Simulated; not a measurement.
Species: AlF3, charge 0, singlet. AlF3 (SMILES [F][Al]([F])[F]).
B3LYP-D3(BJ)/def2-TZVP minimum from the program:
```xyz
4

Al     0.0000     0.0000     0.0000
F     -0.0003     1.6340     0.0254
F      1.4150    -0.8162    -0.0451
F     -1.4147    -0.8178     0.0197
```

Total energies in hartree. Open shells are spin-unrestricted; no spin-orbit coupling. Correlated methods leave the cores frozen. No relativity. For partners of very few electrons the exact lower level stands in for a higher one.

| species | HF/cc-pV(T+d)Z | CCSD(T)/cc-pV(T+d)Z | HF/cc-pV(Q+d)Z | CCSD(T)/cc-pV(Q+d)Z | CCSD(T)/cc-pV(D+d)Z | CCSDT(Q)/cc-pV(D+d)Z |
|---|---|---|---|---|---|---|
| 1: AlF3 (SMILES [F][Al]([F])[F]) | -540.60056 | -541.45105 | -540.63548 | -541.56312 | -541.10877 | -541.11069 |
| 2: Al (doublet) | -241.87908 | -241.93131 | -241.88044 | -241.93374 | -241.92191 | -241.92229 |
| 3: F (doublet) | -99.40552 | -99.62036 | -99.41377 | -99.65026 | -99.52757 | -99.52776 |

Q: Work out the enthalpy of formation at 298 K (by atomisation, with harmonic B3LYP-D3(BJ) thermal terms and the atoms' measured values of the G2/97 table; no spin-orbit terms) in kJ/mol: take Hartree-Fock from cc-pV(Q+d)Z, extrapolate the CCSD(T) correlation energy as X^-3 (X = 3, 4), and add CCSDT(Q) - CCSD(T) in cc-pV(D+d)Z. The further terms named in the bracket sum to +0.21932 hartree. 1 hartree = 2625.5 kJ/mol.

A: 
Species 1: correlation (64·(-0.92764) - 27·(-0.85049))/37 = -0.98394; step -0.00192; E1 = -540.63548 + (-0.98394) + (-0.00192) = -541.62134
Species 2: correlation (64·(-0.05330) - 27·(-0.05223))/37 = -0.05408; step -0.00038; E2 = -241.88044 + (-0.05408) + (-0.00038) = -241.93490
Species 3: correlation (64·(-0.23649) - 27·(-0.21484))/37 = -0.25229; step -0.00019; E3 = -99.41377 + (-0.25229) + (-0.00019) = -99.66625
+1·E1 -1·E2 -3·E3 +0.21932 = -0.46837 hartree = -1229.7 kJ/mol. Measured: -289.0 kcal/mol, -1209.2 kJ/mol (G2/97 table in ASE (Curtiss et al.)); atomic spin-orbit terms, which the calculations lack, would raise the computed values. The composite differs from it by -20.5 kJ/mol; core, relativistic and spin-orbit terms are not in it. AlF3 is a planar closed-shell molecule with no other conformer, so part of the gap may also lie in the measured enthalpies used, that of AlF3 or that of the Al atom.
